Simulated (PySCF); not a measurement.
# C₂H₃N: core binding energies at several levels of theory

Aim: compute the core binding energies of C₂H₃N (`[C-]#[N+]C`) at several levels, and see how far they spread and what each costs.

Computed with PySCF 2.14.0, with density-fitted response routines of our own, on a single molecule in the gas phase. Atoms count from 0, in the outputs and in this text.

**The experiment to reproduce.**

Reference energies for non-relativistic core ionization potentials, arXiv:2604.05920 reports, for the gas: N1s binding energy of N1 406.67 eV; C1s binding energy of C2 293.35 eV; C1s binding energy of C0 292.37 eV.

How close the calculation comes is told below.

### Step 1. Starting geometry

6 atoms, charge 0, multiplicity 1; geometry from: GFN2-xTB. The atoms were then displaced at random by about 0.01 Å, so the start is not that level's minimum.

Bonds of the start (Å): C0–N1 1.19, N1–C2 1.41, C2–H3 1.07, C2–H4 1.09, C2–H5 1.09.

### Step 2. Relaxing the molecule at PBE0-D3(BJ)/def2-SVP

What the job is given:

```
{"job": {"xc": "PBE0", "basis": "def2-SVP", "d3": "d3bj", "grid": 1, "shake": 0.01, "kind": "geom"}, "charge": 0, "multiplicity": 1}
C      2.100740     0.014310    -0.018090
N      0.913490     0.013190    -0.014230
C     -0.496950    -0.010960    -0.007940
H     -0.801440    -0.668410    -0.793340
H     -0.827080    -0.382270     0.957310
H     -0.864600     1.004130    -0.168380
```

Started as:

```console
$ OMP_NUM_THREADS=1 python probes_run.py task.json out
```

One launch serves the whole session: the jobs run in the order shown.

Output:

```text
step   0  E = -132.45569520  max force = 0.037720
step   1  E = -132.45565328  max force = 0.021778
step   2  E = -132.45664064  max force = 0.009161
step   3  E = -132.45730036  max force = 0.007965
step   4  E = -132.45765465  max force = 0.003593
step   5  E = -132.45767099  max force = 0.000658
step   6  E = -132.45767167  max force = 0.000055
optimisation converged
```

It took 8.5 s on 1 thread of Arm Neoverse N1, shared host; peak memory 0.27 GiB.

The steps of the relaxation: (the energy doesn't fall at every step)

| step | energy from step 0 (eV) | largest force component (eV/Å) |
| --- | --- | --- |
| 0 | 0.0000 | 1.9396 |
| 1 | 0.0011 | 1.1199 |
| 2 | -0.0257 | 0.4711 |
| 3 | -0.0437 | 0.4096 |
| 4 | -0.0533 | 0.1848 |
| 5 | -0.0538 | 0.0338 |
| 6 | -0.0538 | 0.0028 |

Distances of close pairs at the start and the end, largest changes first:

| bond | before (Å) | after (Å) | change (Å) |
| --- | --- | --- | --- |
| C2–H3 | 1.069 | 1.100 | +0.031 |
| C0–N1 | 1.187 | 1.172 | -0.015 |
| C2–H4 | 1.086 | 1.100 | +0.014 |
| C2–H5 | 1.091 | 1.100 | +0.008 |
| N1–C2 | 1.411 | 1.407 | -0.004 |

The final coordinates are the input of the step that follows.

| at the end point | value |
| --- | --- |
| point group (found at 0.08 Å tolerance) | C3v |
| rotational constants (GHz, main isotopes) | 157.0, 10.135, 10.135 |
| dipole moment (D) | 3.86 |

### Step 3. Core-electron binding energies: SCAN, X2C

What the job is given:

```
{"job": {"kind": "xps"}, "charge": 0, "multiplicity": 1}
C      2.067937     0.407516    -0.042195
N      0.918666     0.178055    -0.023397
C     -0.460882    -0.097845     0.000344
H     -0.720195    -0.810751    -0.796063
H     -0.745130    -0.533566     0.969436
H     -1.036589     0.826711    -0.152811
```

Level: delta-SCF UKS SCAN, pcX-2 on the ionised atom, pcseg-1 elsewhere, spin-free X2C.

Output:

```text
ground state, core basis on atom 0 (C), 88 functions
  cycle   1  E = -132.68186932  |g| = 2.52e-01
  cycle   2  E = -132.67704922  |g| = 2.87e-01
  cycle   3  E = -132.69309202  |g| = 1.66e-01
  cycle   4  E = -132.69913436  |g| = 2.65e-02
  cycle   5  E = -132.69929691  |g| = 2.36e-03
  cycle   6  E = -132.69929783  |g| = 4.54e-04
  E(ground) = -132.70592613 Eh
hole in C 1s of atom 0
  cycle   1  E = -121.42463443  |g| = 1.46e+00
  cycle   2  E = -119.19110504  |g| = 2.38e+00
  cycle   3  E = -121.62093919  |g| = 8.06e-01
  cycle   4  E = -121.81272738  |g| = 5.92e-01
  cycle   5  E = -121.93370608  |g| = 2.17e-01
  cycle   6  E = -121.95767063  |g| = 7.03e-02
  cycle   7  E = -121.95985601  |g| = 1.93e-02
  cycle   8  E = -121.96023494  |g| = 8.05e-03
  cycle   9  E = -121.96042203  |g| = 4.21e-03
  cycle  10  E = -121.96049281  |g| = 1.04e-03
  cycle  11  E = -121.96049533  |g| = 2.91e-04
  E(ion) = -121.96605871 Eh   <S^2> = 0.8592   hole on atom = 1.000   binding energy = 292.247 eV
ground state, core basis on atom 1 (N), 88 functions
  cycle   1  E = -132.71204712  |g| = 7.52e-02
  cycle   2  E = -132.71145417  |g| = 5.64e-02
  cycle   3  E = -132.71100652  |g| = 7.28e-02
  cycle   4  E = -132.71219522  |g| = 4.58e-03
  cycle   5  E = -132.71220168  |g| = 2.86e-04
  E(ground) = -132.71696598 Eh
hole in N 1s of atom 1
  cycle   1  E = -117.08882816  |g| = 1.86e+00
  cycle   2  E = -116.38174153  |g| = 2.11e+00
  cycle   3  E = -117.55752119  |g| = 7.50e-01
  cycle   4  E = -117.72837392  |g| = 2.78e-01
  cycle   5  E = -117.76789364  |g| = 6.68e-02
  cycle   6  E = -117.77024348  |g| = 1.93e-02
  cycle   7  E = -117.77043557  |g| = 4.77e-03
  cycle   8  E = -117.77045717  |g| = 1.99e-03
  cycle   9  E = -117.77046297  |g| = 8.10e-04
  cycle  10  E = -117.77046371  |g| = 1.92e-04
  E(ion) = -117.77396180 Eh   <S^2> = 0.7785   hole on atom = 1.000   binding energy = 406.620 eV
ground state, core basis on atom 2 (C), 88 functions
  cycle   1  E = -132.69721793  |g| = 5.59e-02
  cycle   2  E = -132.69719164  |g| = 1.39e-02
  cycle   3  E = -132.69701107  |g| = 3.07e-02
  cycle   4  E = -132.69723498  |g| = 3.92e-03
  cycle   5  E = -132.69723958  |g| = 1.57e-04
  E(ground) = -132.70301748 Eh
hole in C 1s of atom 2
  cycle   1  E = -121.37765273  |g| = 1.50e+00
  cycle   2  E = -119.32371156  |g| = 2.45e+00
  cycle   3  E = -121.21316227  |g| = 1.22e+00
  cycle   4  E = -121.84561919  |g| = 4.19e-01
  cycle   5  E = -121.91159214  |g| = 1.23e-01
  cycle   6  E = -121.91758831  |g| = 2.52e-02
  cycle   7  E = -121.91796150  |g| = 4.30e-03
  cycle   8  E = -121.91797900  |g| = 1.56e-03
  cycle   9  E = -121.91798282  |g| = 7.56e-04
  cycle  10  E = -121.91798450  |g| = 3.91e-04
  E(ion) = -121.92276954 Eh   <S^2> = 0.7680   hole on atom = 1.000   binding energy = 293.345 eV
```

Run time: 8.5 s. Hardware: 1 thread of Arm Neoverse N1, shared host; peak memory 0.31 GiB.

The holes in one table. −ε is the ground-state orbital energy:

| hole | stands for | environment | ΔSCF (eV) | −ε (eV) | ⟨S²⟩ | measured (eV) |
| --- | --- | --- | --- | --- | --- | --- |
| C1s on C0 | C0 | isocyanide carbon | 292.25 (doubtful) | 274.4 | 0.859 | 292.37 |
| N1s on N1 | N1 | isocyanide nitrogen | 406.62 | 387.0 | 0.778 | 406.67 |
| C1s on C2 | C2 | methyl carbon bonded to N | 293.35 | 275.7 | 0.768 | 293.35 |

Measured: gas; Reference energies for non-relativistic core ionization potentials, arXiv:2604.05920.

Doubtful: the ion did not converge, its hole moved, or its ⟨S²⟩ is well above 0.75.

### Step 4. Core-electron binding energies: r2SCAN, X2C

Same as in step 3 but for these lines:

```diff
@@ -1,2 +1,2 @@
-{"job": {"kind": "xps"}, "charge": 0, "multiplicity": 1}
+{"job": {"kind": "xps", "xc": "r2SCAN"}, "charge": 0, "multiplicity": 1}
 C      2.067937     0.407516    -0.042195
```

Method: delta-SCF UKS r2SCAN, pcX-2 on the ionised atom, pcseg-1 elsewhere, spin-free X2C.

Output:

```text
ground state, core basis on atom 0 (C), 88 functions
  cycle   1  E = -132.67002816  |g| = 2.47e-01
  cycle   2  E = -132.65116574  |g| = 3.70e-01
  cycle   3  E = -132.68096118  |g| = 1.63e-01
  cycle   4  E = -132.68667324  |g| = 1.75e-02
  cycle   5  E = -132.68674656  |g| = 2.15e-03
  cycle   6  E = -132.68674826  |g| = 6.88e-04
  cycle   7  E = -132.68674726  |g| = 2.89e-04
  E(ground) = -132.68702404 Eh
hole in C 1s of atom 0
  cycle   1  E = -121.42078226  |g| = 1.47e+00
  cycle   2  E = -119.18043600  |g| = 2.39e+00
  cycle   3  E = -121.60899724  |g| = 8.03e-01
  cycle   4  E = -121.80157890  |g| = 5.89e-01
  cycle   5  E = -121.92018808  |g| = 2.26e-01
  cycle   6  E = -121.94532758  |g| = 6.05e-02
  cycle   7  E = -121.94701547  |g| = 1.65e-02
  cycle   8  E = -121.94729005  |g| = 6.44e-03
  cycle   9  E = -121.94741902  |g| = 2.65e-03
  cycle  10  E = -121.94744709  |g| = 4.36e-04
  cycle  11  E = -121.94744663  |g| = 7.07e-05
  E(ion) = -121.94778363 Eh   <S^2> = 0.8328   hole on atom = 1.000   binding energy = 292.230 eV
ground state, core basis on atom 1 (N), 88 functions
  cycle   1  E = -132.69761258  |g| = 8.45e-02
  cycle   2  E = -132.69584280  |g| = 9.73e-02
  cycle   3  E = -132.69682810  |g| = 6.90e-02
  cycle   4  E = -132.69788438  |g| = 3.18e-03
  cycle   5  E = -132.69788691  |g| = 2.94e-04
  E(ground) = -132.69823849 Eh
hole in N 1s of atom 1
  cycle   1  E = -117.07990835  |g| = 1.86e+00
  cycle   2  E = -116.32688267  |g| = 2.14e+00
  cycle   3  E = -117.54686193  |g| = 7.36e-01
  cycle   4  E = -117.70904714  |g| = 2.90e-01
  cycle   5  E = -117.75172321  |g| = 6.48e-02
  cycle   6  E = -117.75391669  |g| = 1.70e-02
  cycle   7  E = -117.75405844  |g| = 3.68e-03
  cycle   8  E = -117.75407201  |g| = 1.37e-03
  cycle   9  E = -117.75407525  |g| = 3.43e-04
  E(ion) = -117.75419947 Eh   <S^2> = 0.7728   hole on atom = 1.000   binding energy = 406.648 eV
ground state, core basis on atom 2 (C), 88 functions
  cycle   1  E = -132.68387744  |g| = 7.05e-02
  cycle   2  E = -132.68263876  |g| = 8.41e-02
  cycle   3  E = -132.68353078  |g| = 5.28e-02
  cycle   4  E = -132.68412060  |g| = 1.29e-02
  cycle   5  E = -132.68416072  |g| = 2.71e-04
  cycle   6  E = -132.68416096  |g| = 5.69e-05
  E(ground) = -132.68442786 Eh
hole in C 1s of atom 2
  cycle   1  E = -121.37285889  |g| = 1.50e+00
  cycle   2  E = -119.28495381  |g| = 2.45e+00
  cycle   3  E = -121.16715954  |g| = 1.25e+00
  cycle   4  E = -121.83479055  |g| = 4.20e-01
  cycle   5  E = -121.90002673  |g| = 1.19e-01
  cycle   6  E = -121.90607579  |g| = 2.33e-02
  cycle   7  E = -121.90639115  |g| = 3.89e-03
  cycle   8  E = -121.90640247  |g| = 9.66e-04
  cycle   9  E = -121.90640445  |g| = 3.02e-04
  E(ion) = -121.90661990 Eh   <S^2> = 0.7650   hole on atom = 1.000   binding energy = 293.279 eV
```

Run time: 8.6 s. Hardware: 1 thread of Arm Neoverse N1, shared host; peak memory 0.31 GiB.

The holes in one table. −ε is the ground-state orbital energy:

| hole | stands for | environment | ΔSCF (eV) | −ε (eV) | ⟨S²⟩ | measured (eV) |
| --- | --- | --- | --- | --- | --- | --- |
| C1s on C0 | C0 | isocyanide carbon | 292.23 | 274.0 | 0.833 | 292.37 |
| N1s on N1 | N1 | isocyanide nitrogen | 406.65 | 386.6 | 0.773 | 406.67 |
| C1s on C2 | C2 | methyl carbon bonded to N | 293.28 | 275.3 | 0.765 | 293.35 |

Measured: gas; Reference energies for non-relativistic core ionization potentials, arXiv:2604.05920.

### Step 5. Core holes by ΔSCF: B3LYP, X2C

Same as in step 4 but for these lines:

```diff
@@ -1,2 +1,2 @@
-{"job": {"kind": "xps", "xc": "r2SCAN"}, "charge": 0, "multiplicity": 1}
+{"job": {"kind": "xps", "xc": "B3LYP"}, "charge": 0, "multiplicity": 1}
 C      2.067937     0.407516    -0.042195
```

Level: delta-SCF UKS B3LYP, pcX-2 on the ionised atom, pcseg-1 elsewhere, spin-free X2C.

Output:

```text
ground state, core basis on atom 0 (C), 88 functions
  cycle   1  E = -132.76662990  |g| = 2.07e-01
  cycle   2  E = -132.76071481  |g| = 2.67e-01
  cycle   3  E = -132.77577744  |g| = 1.08e-01
  cycle   4  E = -132.77815287  |g| = 1.95e-02
  cycle   5  E = -132.77823944  |g| = 1.74e-03
  cycle   6  E = -132.77824026  |g| = 9.64e-04
  cycle   7  E = -132.77823978  |g| = 1.12e-04
  E(ground) = -132.77827924 Eh
hole in C 1s of atom 0
  cycle   1  E = -121.50535454  |g| = 1.47e+00
  cycle   2  E = -119.78756114  |g| = 2.26e+00
  cycle   3  E = -121.74103278  |g| = 7.81e-01
  cycle   4  E = -121.95188147  |g| = 4.32e-01
  cycle   5  E = -122.02002758  |g| = 1.19e-01
  cycle   6  E = -122.02741412  |g| = 3.39e-02
  cycle   7  E = -122.02796691  |g| = 9.83e-03
  cycle   8  E = -122.02811290  |g| = 3.80e-03
  cycle   9  E = -122.02819447  |g| = 1.73e-03
  cycle  10  E = -122.02819887  |g| = 2.61e-04
  E(ion) = -122.02824175 Eh   <S^2> = 0.7958   hole on atom = 1.000   binding energy = 292.523 eV
ground state, core basis on atom 1 (N), 88 functions
  cycle   1  E = -132.78841493  |g| = 5.56e-02
  cycle   2  E = -132.78805276  |g| = 4.87e-02
  cycle   3  E = -132.78820296  |g| = 3.94e-02
  cycle   4  E = -132.78852490  |g| = 3.45e-03
  cycle   5  E = -132.78852828  |g| = 2.64e-04
  E(ground) = -132.78857072 Eh
hole in N 1s of atom 1
  cycle   1  E = -117.17244539  |g| = 1.87e+00
  cycle   2  E = -116.55944630  |g| = 2.08e+00
  cycle   3  E = -117.72695839  |g| = 5.70e-01
  cycle   4  E = -117.82176734  |g| = 2.23e-01
  cycle   5  E = -117.84539669  |g| = 3.64e-02
  cycle   6  E = -117.84604232  |g| = 9.20e-03
  cycle   7  E = -117.84609167  |g| = 1.96e-03
  cycle   8  E = -117.84609783  |g| = 8.24e-04
  cycle   9  E = -117.84609900  |g| = 2.31e-04
  E(ion) = -117.84616382 Eh   <S^2> = 0.7645   hole on atom = 1.000   binding energy = 406.604 eV
ground state, core basis on atom 2 (C), 88 functions
  cycle   1  E = -132.77506143  |g| = 4.80e-02
  cycle   2  E = -132.77469297  |g| = 4.95e-02
  cycle   3  E = -132.77501885  |g| = 2.95e-02
  cycle   4  E = -132.77519515  |g| = 6.71e-03
  cycle   5  E = -132.77520498  |g| = 3.69e-04
  E(ground) = -132.77525607 Eh
hole in C 1s of atom 2
  cycle   1  E = -121.45846481  |g| = 1.50e+00
  cycle   2  E = -120.11281550  |g| = 2.21e+00
  cycle   3  E = -121.63649221  |g| = 8.88e-01
  cycle   4  E = -121.91718536  |g| = 4.28e-01
  cycle   5  E = -121.98904419  |g| = 8.07e-02
  cycle   6  E = -121.99184818  |g| = 1.75e-02
  cycle   7  E = -121.99202165  |g| = 2.70e-03
  cycle   8  E = -121.99202720  |g| = 6.61e-04
  cycle   9  E = -121.99202796  |g| = 1.77e-04
  E(ion) = -121.99207957 Eh   <S^2> = 0.7597   hole on atom = 1.000   binding energy = 293.425 eV
```

Wall time 8 s (1 thread of Arm Neoverse N1, shared host); peak memory 0.33 GiB.

Binding energies by hole, beside the orbital energy of the ground state; the difference holds orbital relaxation and, for a density functional, its self-interaction error:

| hole | stands for | environment | ΔSCF (eV) | −ε (eV) | ⟨S²⟩ | measured (eV) |
| --- | --- | --- | --- | --- | --- | --- |
| C1s on C0 | C0 | isocyanide carbon | 292.52 | 277.8 | 0.796 | 292.37 |
| N1s on N1 | N1 | isocyanide nitrogen | 406.60 | 390.8 | 0.765 | 406.67 |
| C1s on C2 | C2 | methyl carbon bonded to N | 293.43 | 279.0 | 0.760 | 293.35 |

Measured: gas; Reference energies for non-relativistic core ionization potentials, arXiv:2604.05920.

### Step 6. Core holes by ΔSCF: PBE0, X2C

Same as in step 5 but for these lines:

```diff
@@ -1,2 +1,2 @@
-{"job": {"kind": "xps", "xc": "B3LYP"}, "charge": 0, "multiplicity": 1}
+{"job": {"kind": "xps", "xc": "PBE0"}, "charge": 0, "multiplicity": 1}
 C      2.067937     0.407516    -0.042195
```

Method: delta-SCF UKS PBE0, pcX-2 on the ionised atom, pcseg-1 elsewhere, spin-free X2C.

Output:

```text
ground state, core basis on atom 0 (C), 88 functions
  cycle   1  E = -132.59821612  |g| = 1.99e-01
  cycle   2  E = -132.59176351  |g| = 2.67e-01
  cycle   3  E = -132.60729893  |g| = 8.42e-02
  cycle   4  E = -132.60873294  |g| = 1.60e-02
  cycle   5  E = -132.60879118  |g| = 2.03e-03
  cycle   6  E = -132.60879133  |g| = 1.01e-03
  cycle   7  E = -132.60879231  |g| = 8.12e-05
  E(ground) = -132.60884030 Eh
hole in C 1s of atom 0
  cycle   1  E = -121.35644865  |g| = 1.47e+00
  cycle   2  E = -119.92385964  |g| = 2.12e+00
  cycle   3  E = -121.60594524  |g| = 7.69e-01
  cycle   4  E = -121.82755215  |g| = 3.59e-01
  cycle   5  E = -121.87521088  |g| = 9.50e-02
  cycle   6  E = -121.88007899  |g| = 2.76e-02
  cycle   7  E = -121.88055219  |g| = 9.65e-03
  cycle   8  E = -121.88079512  |g| = 5.03e-03
  cycle   9  E = -121.88095615  |g| = 1.39e-03
  cycle  10  E = -121.88096042  |g| = 1.21e-04
  E(ion) = -121.88101513 Eh   <S^2> = 0.8223   hole on atom = 1.000   binding energy = 291.919 eV
ground state, core basis on atom 1 (N), 88 functions
  cycle   1  E = -132.61968674  |g| = 7.47e-02
  cycle   2  E = -132.61929881  |g| = 4.97e-02
  cycle   3  E = -132.61922791  |g| = 5.26e-02
  cycle   4  E = -132.61980761  |g| = 1.45e-03
  cycle   5  E = -132.61980875  |g| = 9.78e-05
  E(ground) = -132.61986543 Eh
hole in N 1s of atom 1
  cycle   1  E = -117.01939148  |g| = 1.87e+00
  cycle   2  E = -116.53762785  |g| = 1.97e+00
  cycle   3  E = -117.59238252  |g| = 5.27e-01
  cycle   4  E = -117.67667161  |g| = 1.94e-01
  cycle   5  E = -117.69437529  |g| = 2.99e-02
  cycle   6  E = -117.69482067  |g| = 7.53e-03
  cycle   7  E = -117.69486268  |g| = 2.30e-03
  cycle   8  E = -117.69487330  |g| = 9.22e-04
  cycle   9  E = -117.69487562  |g| = 2.74e-04
  E(ion) = -117.69495318 Eh   <S^2> = 0.7687   hole on atom = 1.000   binding energy = 406.128 eV
ground state, core basis on atom 2 (C), 88 functions
  cycle   1  E = -132.60603837  |g| = 6.38e-02
  cycle   2  E = -132.60561553  |g| = 5.37e-02
  cycle   3  E = -132.60588233  |g| = 3.92e-02
  cycle   4  E = -132.60620233  |g| = 6.27e-03
  cycle   5  E = -132.60621154  |g| = 1.25e-04
  E(ground) = -132.60626294 Eh
hole in C 1s of atom 2
  cycle   1  E = -121.31254751  |g| = 1.50e+00
  cycle   2  E = -120.39532205  |g| = 1.95e+00
  cycle   3  E = -121.59887352  |g| = 7.38e-01
  cycle   4  E = -121.78273936  |g| = 3.88e-01
  cycle   5  E = -121.84322495  |g| = 6.25e-02
  cycle   6  E = -121.84495120  |g| = 1.35e-02
  cycle   7  E = -121.84505946  |g| = 2.45e-03
  cycle   8  E = -121.84506552  |g| = 7.54e-04
  cycle   9  E = -121.84506708  |g| = 2.04e-04
  E(ion) = -121.84511054 Eh   <S^2> = 0.7626   hole on atom = 1.000   binding energy = 292.826 eV
```

Run time: 7.6 s. Hardware: 1 thread of Arm Neoverse N1, shared host; peak memory 0.33 GiB.

Binding energies by hole, beside the orbital energy of the ground state; the difference holds orbital relaxation and, for a density functional, its self-interaction error:

| hole | stands for | environment | ΔSCF (eV) | −ε (eV) | ⟨S²⟩ | measured (eV) |
| --- | --- | --- | --- | --- | --- | --- |
| C1s on C0 | C0 | isocyanide carbon | 291.92 | 279.2 | 0.822 | 292.37 |
| N1s on N1 | N1 | isocyanide nitrogen | 406.13 | 392.6 | 0.769 | 406.67 |
| C1s on C2 | C2 | methyl carbon bonded to N | 292.83 | 280.3 | 0.763 | 293.35 |

Measured: gas; Reference energies for non-relativistic core ionization potentials, arXiv:2604.05920.

### Step 7. X-ray photoelectron lines: PBE, X2C

Same as in step 6 but for these lines:

```diff
@@ -1,2 +1,2 @@
-{"job": {"kind": "xps", "xc": "PBE0"}, "charge": 0, "multiplicity": 1}
+{"job": {"kind": "xps", "xc": "PBE"}, "charge": 0, "multiplicity": 1}
 C      2.067937     0.407516    -0.042195
```

Level: delta-SCF UKS PBE, pcX-2 on the ionised atom, pcseg-1 elsewhere, spin-free X2C.

Output:

```text
ground state, core basis on atom 0 (C), 88 functions
  cycle   1  E = -132.58116185  |g| = 2.81e-01
  cycle   2  E = -132.54953865  |g| = 4.51e-01
  cycle   3  E = -132.59285127  |g| = 2.16e-01
  cycle   4  E = -132.60275387  |g| = 2.39e-02
  cycle   5  E = -132.60289139  |g| = 4.70e-03
  cycle   6  E = -132.60289692  |g| = 1.93e-03
  cycle   7  E = -132.60289700  |g| = 4.87e-04
  E(ground) = -132.60295553 Eh
hole in C 1s of atom 0
  cycle   1  E = -121.36939256  |g| = 1.48e+00
  cycle   2  E = -118.59208911  |g| = 2.62e+00
  cycle   3  E = -121.56293860  |g| = 7.97e-01
  cycle   4  E = -121.70259884  |g| = 6.81e-01
  cycle   5  E = -121.85076780  |g| = 3.10e-01
  cycle   6  E = -121.89415938  |g| = 7.48e-02
  cycle   7  E = -121.89651835  |g| = 1.90e-02
  cycle   8  E = -121.89668486  |g| = 5.48e-03
  cycle   9  E = -121.89670660  |g| = 1.10e-03
  cycle  10  E = -121.89670916  |g| = 8.62e-04
  cycle  11  E = -121.89670891  |g| = 3.93e-05
  E(ion) = -121.89677613 Eh   <S^2> = 0.7910   hole on atom = 1.000   binding energy = 291.330 eV
ground state, core basis on atom 1 (N), 88 functions
  cycle   1  E = -132.61337539  |g| = 9.38e-02
  cycle   2  E = -132.61178674  |g| = 9.26e-02
  cycle   3  E = -132.61142561  |g| = 9.99e-02
  cycle   4  E = -132.61357326  |g| = 5.97e-03
  cycle   5  E = -132.61358419  |g| = 4.40e-04
  E(ground) = -132.61365244 Eh
hole in N 1s of atom 1
  cycle   1  E = -117.02579416  |g| = 1.88e+00
  cycle   2  E = -115.98848045  |g| = 2.35e+00
  cycle   3  E = -117.43040005  |g| = 8.47e-01
  cycle   4  E = -117.63480660  |g| = 3.45e-01
  cycle   5  E = -117.69456911  |g| = 9.67e-02
  cycle   6  E = -117.69942485  |g| = 2.68e-02
  cycle   7  E = -117.69972915  |g| = 5.17e-03
  cycle   8  E = -117.69974299  |g| = 6.04e-04
  cycle   9  E = -117.69974364  |g| = 2.15e-04
  E(ion) = -117.69983964 Eh   <S^2> = 0.7636   hole on atom = 1.000   binding energy = 405.826 eV
ground state, core basis on atom 2 (C), 88 functions
  cycle   1  E = -132.59996067  |g| = 7.79e-02
  cycle   2  E = -132.59859542  |g| = 8.56e-02
  cycle   3  E = -132.59886827  |g| = 7.71e-02
  cycle   4  E = -132.60013106  |g| = 1.39e-02
  cycle   5  E = -132.60017674  |g| = 6.56e-04
  cycle   6  E = -132.60017792  |g| = 1.89e-04
  E(ground) = -132.60024337 Eh
hole in C 1s of atom 2
  cycle   1  E = -121.31931378  |g| = 1.51e+00
  cycle   2  E = -118.50881134  |g| = 2.71e+00
  cycle   3  E = -120.80298912  |g| = 1.49e+00
  cycle   4  E = -121.77704595  |g| = 4.41e-01
  cycle   5  E = -121.84391326  |g| = 1.54e-01
  cycle   6  E = -121.85349360  |g| = 3.11e-02
  cycle   7  E = -121.85405346  |g| = 4.97e-03
  cycle   8  E = -121.85406801  |g| = 4.63e-04
  E(ion) = -121.85412499 Eh   <S^2> = 0.7605   hole on atom = 1.000   binding energy = 292.417 eV
```

Run time: 5.6 s. Hardware: 1 thread of Arm Neoverse N1, shared host; peak memory 0.33 GiB.

Binding energies by hole, beside the orbital energy of the ground state; the difference holds orbital relaxation and, for a density functional, its self-interaction error:

| hole | stands for | environment | ΔSCF (eV) | −ε (eV) | ⟨S²⟩ | measured (eV) |
| --- | --- | --- | --- | --- | --- | --- |
| C1s on C0 | C0 | isocyanide carbon | 291.33 | 269.8 | 0.791 | 292.37 |
| N1s on N1 | N1 | isocyanide nitrogen | 405.83 | 381.7 | 0.764 | 406.67 |
| C1s on C2 | C2 | methyl carbon bonded to N | 292.42 | 271.1 | 0.760 | 293.35 |

Measured: gas; Reference energies for non-relativistic core ionization potentials, arXiv:2604.05920.

(Part 1 of 3 ends here.)
